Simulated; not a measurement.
**O2 (triplet): trial inputs and their diagnosis at distance O1–O2 = 2.257 Å**

3 inputs are run for O2 (triplet) as typed; the log has to tell whether the result can be used and what must change.

Program: an electronic-structure code, Gaussian basis. Level of theory: the settings change from run to run. These are calculated values, not measurements.

24 further runs of the same task are left out: 4 for a known fault of the program, 18 that didn't finish, 2 set aside as unsound or not needed.

### Step 1. The geometry

The geometry derives from a PBE0/def2-TZVP stationary point (not a proven minimum). One bond is set to the value named and the two fragments are kept rigid.

2 atoms, charge 0, spin multiplicity 3.

Atoms are counted from 1 here; the program's logs count them from 0.

No contacts short enough for the rule that draws bonds.

Coordinates:

```xyz
2

O     0.0000    0.0000    0.0000
O     0.0000    0.0000    2.2570
```

### Step 2. Attempt 1

in.yaml reads:

```yaml
crystal:
  periodic: [false, false, false]
  atoms:
    - {symbol: O, position_ang: [0.000000, 0.000000, 0.000000]}
    - {symbol: O, position_ang: [0.000000, 0.000000, 2.257000]}
basis:
  gaussian: {orbitals: 6-31G}
magnetization: {spin_polarized: false, initial_magnetization: 2}
correlation: {method: sc_nevpt2, electrons: valence, active_space: {window: {electrons: 2, orbitals: 3}, states: [{multiplicity: 3, weights: [0.5, 1, 1, 0.5]}], root: 0}}
output: {forces: true}
```

Started as:

```
> dft run in.yaml --threads 1 --pin off --events-out ev --progress --plain --max-ram 2393MiB
```

Log:

```text
Functional definition: HF
  name "HF"
  cite "Fock, Z. Phys. 61, 126 (1930) doi:10.1007/BF01340294"
  parent pbe
  exchange = exact_x
  correlation = 0
259 factors; integrals over basis functions are off by at most 2.8e-8 eV
mean field evaluation 1: about -4058.2506 eV, gradient 8.2e0 eV
mean field evaluation 2: about -4058.2508 eV, gradient 8.2e0 eV
mean field evaluation 4: about -4058.5981 eV, gradient 8.7e-1 eV
mean field evaluation 8: about -4058.5998 eV, gradient 3.7e-2 eV
mean field evaluation 16: about -4061.7753 eV, gradient 1.2e1 eV
mean field evaluation 32: about -4058.5998 eV, gradient 9.7e-7 eV
mean field evaluation 64: about -4061.2875 eV, gradient 8.3e-7 eV
mean field evaluation 96: about -4066.4009 eV, gradient 2.5e0 eV
mean field evaluation 128: about -4064.0579 eV, gradient 9.9e-2 eV
mean field evaluation 160: about -4059.1392 eV, gradient 3.5e0 eV
mean field evaluation 192: about -4066.2065 eV, gradient 1.2e-1 eV
mean field evaluation 224: about -4066.2062 eV, gradient 9.1e-1 eV
mean field evaluation 256: about -4060.5418 eV, gradient 2.0e-1 eV
mean field evaluation 288: about -4058.5998 eV, gradient 6.4e-2 eV
mean field -4066.52982156 eV, -149.4422145492 hartree, gradient 9.2e-7 eV, S^2 2.000000; 22 other end points of the search recorded, 0 dependent functions left out
reference -4064.03921513 eV, -149.3506864514 hartree; 9, 7 occupied and 9, 11 virtual orbitals, 259 factors
Error: 4 states are sought, and the space of determinants holds 3 states of this symmetry and spin
```

Run time: 0.45 s. Hardware: 1 thread of Arm Neoverse V1, shared host.

What is wrong: The run stopped with an error. It says: «4 states are sought, and the space of determinants holds 3 states of this symmetry and spin». Cure: ask for fewer states or enlarge the space.

### Step 3. Attempt 2

in.yaml reads:

```yaml
crystal:
  periodic: [false, false, false]
  atoms:
    - {symbol: O, position_ang: [0.000000, 0.000000, 0.000000]}
    - {symbol: O, position_ang: [0.000000, 0.000000, 2.257000]}
basis:
  gaussian: {orbitals: "6-31++G**"}
magnetization: {spin_polarized: false, initial_magnetization: 2}
correlation: {method: ccsd(t), electrons: all}
```

Launched as before.

Log:

```text
Error: YAML parse error: error: line 9 column 23: unknown variant `ccsd(t)`, expected one of mp2, rpa, ccsd, ccsd_t, bccd, bccd_t, ccsdt, ccsdt_q, ccsdt_q_b, ccsdtq, fci, sc_nevpt2, fic_nevpt4_sd, fic_mrcisd_q, fic_mrcisd_q_relaxed
 --> <input>:9:23
  |
7 |   gaussian: {orbitals: "6-31++G**"}
8 | magnetization: {spin_polarized: false, initial_magnetization: 2}
9 | correlation: {method: ccsd(t), electrons: all}
  |                       ^ unknown variant `ccsd(t)`, expected one of mp2, rpa, ccsd, ccsd_t, bccd, bccd_t, ccsdt, ccsdt_q, ccsdt_q_b, ccsdtq, fci, sc_nevpt2, fic_nevpt4_sd, fic_mrcisd_q, fic_mrcisd_q_relaxed
```

Run time: 0.03 s. Hardware: 1 thread of Arm Neoverse V1, shared host.

**Diagnosis.** The run was refused. The method's name isn't one that the program knows. Fix: name one from the list in the message.

### Step 4. Attempt 3

in.yaml reads:

```yaml
crystal:
  periodic: [false, false, false]
  atoms:
    - {symbol: O, position_ang: [0.000000, 0.000000, 0.000000]}
    - {symbol: O, position_ang: [0.000000, 0.000000, 2.257000]}
basis:
  gaussian: {orbitals: 6-31G}
magnetization: {spin_polarized: false, initial_magnetization: 2}
correlation: {method: sc_nevpt2, electrons: all, active_space: {window: {electrons: 5, orbitals: 4}}}
accuracy: high
```

Launched as before.

Log:

```text
Functional definition: HF
  name "HF"
  cite "Fock, Z. Phys. 61, 126 (1930) doi:10.1007/BF01340294"
  parent pbe
  exchange = exact_x
  correlation = 0
277 factors; integrals over basis functions are off by at most 4.6e-9 eV
mean field evaluation 1: about -4058.2506 eV, gradient 8.2e0 eV
mean field evaluation 2: about -4058.2508 eV, gradient 8.2e0 eV
mean field evaluation 4: about -4058.5981 eV, gradient 8.7e-1 eV
mean field evaluation 8: about -4058.5998 eV, gradient 3.7e-2 eV
mean field evaluation 16: about -4061.7735 eV, gradient 1.2e1 eV
mean field evaluation 32: about -4058.5998 eV, gradient 2.5e-4 eV
mean field evaluation 64: about -4061.3753 eV, gradient 5.1e-8 eV
mean field evaluation 96: about -4064.0732 eV, gradient 4.3e-1 eV
mean field evaluation 128: about -4064.0392 eV, gradient 1.2e-2 eV
mean field evaluation 160: about -4066.0352 eV, gradient 2.0e-2 eV
mean field evaluation 192: about -4066.0127 eV, gradient 2.7e0 eV
mean field evaluation 224: about -4066.2066 eV, gradient 5.4e-9 eV
mean field evaluation 256: about -4061.2890 eV, gradient 2.4e-1 eV
mean field evaluation 288: about -4059.0285 eV, gradient 1.7e-1 eV
mean field evaluation 320: about -4061.2846 eV, gradient 6.8e-2 eV
mean field -4066.52982162 eV, -149.4422145515 hartree, gradient 1.1e-8 eV, S^2 2.000000; 22 other end points of the search recorded, 0 dependent functions left out
reference -4064.03921519 eV, -149.3506864535 hartree; 9, 7 occupied and 9, 11 virtual orbitals, 277 factors
Error: 5 electrons in 4 orbitals form no window around the highest filled level of the reference
```

Wall time 0.48 s (1 thread of Arm Neoverse V1, shared host).

Diagnosis: The run stopped with an error. The active window can't be built from these electrons and orbitals. To mend it, choose counts that fit the spin, the electrons and the basis.

### Step 5. Summary

| attempt | level | ended | cause | time |
| --- | --- | --- | --- | --- |
| 1 | NEVPT2(2,3)/6-31G | stopped by an error | 4 states are sought, and the space of determinants holds 3 states of this symmetry and spin | 0.45 s |
| 2 | 'ccsd(t)'/6-31++G** | refused | the method's name isn't one that the program knows | 0.03 s |
| 3 | NEVPT2(5,4)/6-31G | stopped by an error | the active window can't be built from these electrons and orbitals | 0.48 s |

2 stopped by an error, 1 refused.
